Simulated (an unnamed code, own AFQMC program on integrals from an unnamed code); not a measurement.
# CH₃ (doublet): quantum Monte Carlo beside coupled cluster as a free ligand, def2-TZVP

Aim: compute CH₃ (doublet) with auxiliary-field quantum Monte Carlo on the same integrals as coupled cluster, and set the energies side by side.

The runs use the unnamed code, Gaussian basis, and an in-house AFQMC program on its integrals; all values are calculated; def2-TZVP, frozen cores.

The runs, in order: PBE (unrestricted); r2SCAN (unrestricted); PBE0 (unrestricted); B3LYP (unrestricted); wB97M-V (unrestricted); B2PLYP (unrestricted); CCSD(T) on UHF; CCSDT(Q) on UHF; Phaseless AFQMC, CISD trial on UHF; Phaseless AFQMC, single-determinant trial on UHF; Free-projection AFQMC, CISD trial on UHF.

**1. The geometry**

The geometry is a PBE0/def2-SVP stationary point (not a proven minimum).

4 atoms, charge 0, spin multiplicity 2.

Atoms are counted from 1 here; the program's logs count them from 0.

Bond lengths: C1–H2 1.090 Å, C1–H3 1.090 Å, C1–H4 1.090 Å. Angles: H2–C1–H3 120.0°, H2–C1–H4 120.0°, H3–C1–H4 120.0°.

**2. PBE (unrestricted)**

The input, in.yaml:

```yaml
crystal:
  periodic: [false, false, false]
  atoms:
    - {symbol: C, position_ang: [0.585434, -1.040298, 1.172980]}
    - {symbol: H, position_ang: [-0.501818, -1.072152, 1.100848]}
    - {symbol: H, position_ang: [1.180926, -1.873042, 0.798532]}
    - {symbol: H, position_ang: [1.076858, -0.176207, 1.620341]}
basis:
  gaussian: {orbitals: def2-TZVP}
magnetization: {spin_polarized: true, initial_magnetization: 1}
hamiltonian: {xc: {name: PBE}}
output: {orbitals: {seedname: orbitals}}
```

Command:

```console
$ dft run in.yaml --threads 1 --pin off --events-out ev --progress --plain --max-ram 8192MiB --backend cpu
```

Output:

```text
Functional definition: PBE
  name "PBE"
  cite "Perdew, Burke & Ernzerhof, Phys. Rev. Lett. 77, 3865 (1996) doi:10.1103/PhysRevLett.77.3865"
  parent pbe
  parameter kappa = 0.804
  parameter beta = 0.06672455060314922
  exchange = pbe_x(kappa = kappa, mu = beta*pi^2/3)
  correlation = pbe_c(beta = beta)
312 factors; their error is unknown
mean field evaluation 1: about -1078.4684 eV, gradient 2.9e1 eV
mean field evaluation 2: about -1075.0088 eV, gradient 3.7e1 eV
mean field evaluation 4: about -1082.7019 eV, gradient 9.3e-2 eV
mean field evaluation 8: about -1082.6886 eV, gradient 7.1e-3 eV
mean field -1082.68856397 eV, -39.7880708533 hartree, gradient 7.2e-6 eV, S^2 0.753804; 0 other end points of the search recorded, 0 dependent functions left out
reference -1082.68859066 eV, -39.7880718339 hartree; 5, 4 occupied and 44, 45 virtual orbitals, 312 factors
Total energy: -1082.68859066 eV, -39.7880718339 hartree
```

Wall time 0.67 s (1 thread, shared host).

From the report: ⟨S²⟩ of the determinant 0.754 (pure doublet: 0.75).

**3. r2SCAN (unrestricted)**

Edit in.yaml of step 2 so:

```diff
@@ -10,3 +10,2 @@
 magnetization: {spin_polarized: true, initial_magnetization: 1}
-hamiltonian: {xc: {name: PBE}}
-output: {orbitals: {seedname: orbitals}}
+hamiltonian: {xc: {name: r2SCAN}}
```

Same command.

Output:

```text
Functional definition: r2SCAN
  name "r2SCAN"
  cite "Furness, Kaplan, Ning, Perdew & Sun, J. Phys. Chem. Lett. 11, 8208 (2020) doi:10.1021/acs.jpclett.0c02405"
  cite "Furness, Kaplan, Ning, Perdew & Sun, J. Phys. Chem. Lett. 11, 9248 (2020) doi:10.1021/acs.jpclett.0c03077"
  parent r2scan
  parameter k0 = 0.174
  parameter k1 = 0.065
  parameter a1 = 4.9479
  exchange = r2scan_x(k0 = k0, k1 = k1, a1 = a1)
  correlation = r2scan_c
312 factors; their error is unknown
mean field evaluation 1: about -1080.4771 eV, gradient 2.6e1 eV
mean field evaluation 2: about -1079.7678 eV, gradient 2.7e1 eV
mean field evaluation 4: about -1083.7788 eV, gradient 1.4e-1 eV
mean field evaluation 8: about -1083.7663 eV, gradient 1.8e-2 eV
mean field -1083.76625088 eV, -39.8276751167 hartree, gradient 4.0e-5 eV, S^2 0.756624; 0 other end points of the search recorded, 0 dependent functions left out
reference -1083.76625988 eV, -39.8276754476 hartree; 5, 4 occupied and 44, 45 virtual orbitals, 312 factors
Total energy: -1083.76625988 eV, -39.8276754476 hartree
```

It took 1.1 s on 1 thread, shared host.

From the report: ⟨S²⟩ of the determinant 0.757 (pure doublet: 0.75).

**4. PBE0 (unrestricted)**

Edit in.yaml of step 3 so:

```diff
@@ -10,2 +10,3 @@
 magnetization: {spin_polarized: true, initial_magnetization: 1}
-hamiltonian: {xc: {name: r2SCAN}}
+hamiltonian: {xc: {name: PBE0}}
+output: {orbitals: {seedname: orbitals}}
```

Same command.

Output:

```text
Functional definition: PBE0
  name "PBE0"
  cite "Adamo & Barone, J. Chem. Phys. 110, 6158 (1999) doi:10.1063/1.478522"
  cite "Perdew, Burke & Ernzerhof, Phys. Rev. Lett. 77, 3865 (1996) doi:10.1103/PhysRevLett.77.3865"
  parent pbe
  parameter a = 0.25
  parameter kappa = 0.804
  parameter beta = 0.06672455060314922
  exchange = (1 - a)*pbe_x(kappa = kappa, mu = beta*pi^2/3) + a*exact_x
  correlation = pbe_c(beta = beta)
312 factors; their error is unknown
mean field evaluation 1: about -1080.5803 eV, gradient 2.2e1 eV
mean field evaluation 2: about -1080.7643 eV, gradient 2.1e1 eV
mean field evaluation 4: about -1082.9872 eV, gradient 1.0e-1 eV
mean field evaluation 8: about -1082.9812 eV, gradient 1.8e-2 eV
mean field -1082.98116542 eV, -39.7988237584 hartree, gradient 1.1e-5 eV, S^2 0.754775; 0 other end points of the search recorded, 0 dependent functions left out
reference -1082.98118531 eV, -39.7988244891 hartree; 5, 4 occupied and 44, 45 virtual orbitals, 312 factors
Total energy: -1082.98118531 eV, -39.7988244891 hartree
```

It took 0.58 s on 1 thread, shared host.

From the report: ⟨S²⟩ of the determinant 0.755 (pure doublet: 0.75).

**5. B3LYP (unrestricted)**

Edit in.yaml of step 4 so:

```diff
@@ -10,3 +10,2 @@
 magnetization: {spin_polarized: true, initial_magnetization: 1}
-hamiltonian: {xc: {name: PBE0}}
-output: {orbitals: {seedname: orbitals}}
+hamiltonian: {xc: {name: B3LYP}}
```

Launched as before.

Output:

```text
Functional definition: B3LYP
  name "B3LYP"
  cite "Stephens, Devlin, Chabalowski & Frisch, J. Phys. Chem. 98, 11623 (1994) doi:10.1021/j100096a001"
  cite "Becke, Phys. Rev. A 38, 3098 (1988) doi:10.1103/PhysRevA.38.3098"
  cite "Lee, Yang & Parr, Phys. Rev. B 37, 785 (1988) doi:10.1103/PhysRevB.37.785"
  cite "Vosko, Wilk & Nusair, Can. J. Phys. 58, 1200 (1980) doi:10.1139/p80-159"
  parameter a0 = 0.2
  parameter ax = 0.72
  parameter ac = 0.81
  exchange = (1 - a0 - ax)*slater_x + ax*b88_x + a0*exact_x
  correlation = (1 - ac)*vwn_rpa_c + ac*lyp_c
312 factors; their error is unknown
mean field evaluation 1: about -1081.5682 eV, gradient 2.5e1 eV
mean field evaluation 2: about -1081.1000 eV, gradient 2.6e1 eV
mean field evaluation 4: about -1084.6131 eV, gradient 9.6e-2 eV
mean field evaluation 8: about -1084.6051 eV, gradient 1.4e-3 eV
mean field -1084.60506958 eV, -39.8585011353 hartree, gradient 8.2e-6 eV, S^2 0.753736; 0 other end points of the search recorded, 0 dependent functions left out
reference -1084.60524108 eV, -39.8585074379 hartree; 5, 4 occupied and 44, 45 virtual orbitals, 312 factors
Total energy: -1084.60524108 eV, -39.8585074379 hartree
```

Run time: 0.52 s. Hardware: 1 thread, shared host.

From the report: ⟨S²⟩ of the determinant 0.754 (pure doublet: 0.75).

**6. wB97M-V (unrestricted)**

Edit in.yaml of step 5 so:

```diff
@@ -10,2 +10,3 @@
 magnetization: {spin_polarized: true, initial_magnetization: 1}
-hamiltonian: {xc: {name: B3LYP}}
+hamiltonian: {xc: {name: wB97M-V}}
+output: {orbitals: {seedname: orbitals}}
```

Launched as before.

Output, cut to the lines that bear on the results:

```text
Functional definition: wB97M-V
  name "wB97M-V"
  cite "Mardirossian & Head-Gordon, J. Chem. Phys. 144, 214110 (2016) doi:10.1063/1.4952647"
  cite "Becke, J. Chem. Phys. 107, 8554 (1997) doi:10.1063/1.475007"
  cite "Vydrov & Van Voorhis, J. Chem. Phys. 133, 244103 (2010) doi:10.1063/1.3521275"
  # Of w^i u^j: cxij and so on, Table III.
[...]
  gx(w, u) = 1 - cx + cx01*u + cx10*w
  gss(w, u) = css00 + css04*u^4 + css10*w + css20*w^2 + css43*w^4*u^3
  gos(w, u) = cos00 + cos10*w + (cos20 + cos21*u)*w^2 + (cos60 + cos61*u)*w^6
[...]
      + integral(e_c_pw_mod_opposite_spin*gos(b97_w_opposite, b97_u_opposite)) + vv10(b, c)
312 factors; their error is unknown
102 factors; integrals over basis functions are off by at most 1.1e-5 eV
[...]
mean field -1083.48272464 eV, -39.8172557196 hartree, gradient 8.5e-5 eV, S^2 0.753317; 0 other end points of the search recorded, 0 dependent functions left out
reference -1083.48275495 eV, -39.8172568333 hartree; 5, 4 occupied and 44, 45 virtual orbitals, 312 factors
Total energy: -1083.48275495 eV, -39.8172568333 hartree
```

It took 1.5 s on 1 thread, shared host.

From the report: ⟨S²⟩ of the determinant 0.753 (pure doublet: 0.75).

**7. B2PLYP (unrestricted)**

Edit in.yaml of step 6 so:

```diff
@@ -10,3 +10,3 @@
 magnetization: {spin_polarized: true, initial_magnetization: 1}
-hamiltonian: {xc: {name: wB97M-V}}
-output: {orbitals: {seedname: orbitals}}
+hamiltonian: {xc: {name: B2PLYP}}
+correlation: {electrons: outside_noble_gas}
```

Same command.

Output, cut to the lines that bear on the results:

```text
Functional definition: B2PLYP
  name "B2PLYP"
  cite "Grimme, J. Chem. Phys. 124, 034108 (2006) doi:10.1063/1.2148954"
  cite "Becke, Phys. Rev. A 38, 3098 (1988) doi:10.1103/PhysRevA.38.3098"
  cite "Lee, Yang & Parr, Phys. Rev. B 37, 785 (1988) doi:10.1103/PhysRevB.37.785"
[...]
349 factors; integrals over basis functions are off by at most 1.2e-3 eV
[...]
mean field -1081.89950278 eV, -39.7590733894 hartree, gradient 3.4e-6 eV, S^2 0.755990; 0 other end points of the search recorded, 0 dependent functions left out
1 core orbitals not correlated: weight in the atoms' cores, before any rotation towards them, 1.000 or more for the frozen orbitals, at most 0.000 for the correlated occupied ones
reference -1081.89961100 eV, -39.7590773663 hartree; 4, 3 occupied and 44, 45 virtual orbitals, 349 factors
second order -4.93873585 eV of doubles, -0.00000000 eV of singles
Total energy: -1083.23306968 eV, -39.8080810689 hartree
```

Run time: 0.7 s. Hardware: 1 thread, shared host.

From the report: ⟨S²⟩ of the determinant 0.756 (pure doublet: 0.75).

**8. CCSD(T) on UHF**

Edit in.yaml of step 7 so:

```diff
@@ -10,3 +10,2 @@
 magnetization: {spin_polarized: true, initial_magnetization: 1}
-hamiltonian: {xc: {name: B2PLYP}}
-correlation: {electrons: outside_noble_gas}
+correlation: {method: ccsd_t, electrons: outside_noble_gas, hamiltonian_folder: ham}
```

Command:

```console
$ dft run in.yaml --threads 1 --pin off --events-out ev --progress --plain --max-ram 24576MiB --backend cuda --devices 0, --max-vram 18GiB
```

Output, cut to the lines that bear on the results:

```text
Functional definition: HF
  name "HF"
  cite "Fock, Z. Phys. 61, 126 (1930) doi:10.1007/BF01340294"
  parent pbe
[...]
349 factors; integrals over basis functions are off by at most 1.2e-3 eV
[...]
mean field -1076.94798645 eV, -39.5771085203 hartree, gradient 1.4e-6 eV, S^2 0.762226; 0 other end points of the search recorded, 0 dependent functions left out
1 core orbitals not correlated: weight in the atoms' cores, before any rotation towards them, 1.000 or more for the frozen orbitals, at most 0.000 for the correlated occupied ones
reference -1076.94798645 eV, -39.5771085203 hartree; 4, 3 occupied and 44, 45 virtual orbitals, 349 factors
second order -4.08559780 eV of doubles, -0.00000000 eV of singles
cycle   1  -4.52423766 eV  change   -4.4e-1 eV  update   4.1e-2
[...]
cycle   9  -4.68146423 eV  change   -1.0e-6 eV  update   2.3e-6
perturbative correction -0.11879106 eV, -0.0043654910 hartree
Total energy: -1081.74824174 eV, -39.7535146488 hartree
```

Wall time 24 s (1 × H100 (card shared with other runs) with 1 thread, shared host).

From the report: ⟨S²⟩ of the determinant 0.762 (pure doublet: 0.75); correlation -4.8003 eV; T1 0.009; largest double amplitude 0.04.

This run also writes the integrals to the folder ham.

(Part 1 of 2 ends here.)

Hardware used for the timed runs behind this: one thread (processor not recorded), plus one NVIDIA H100 GPU for one of the runs. Some GPUs were shared with other jobs. The unnamed code was a development build.
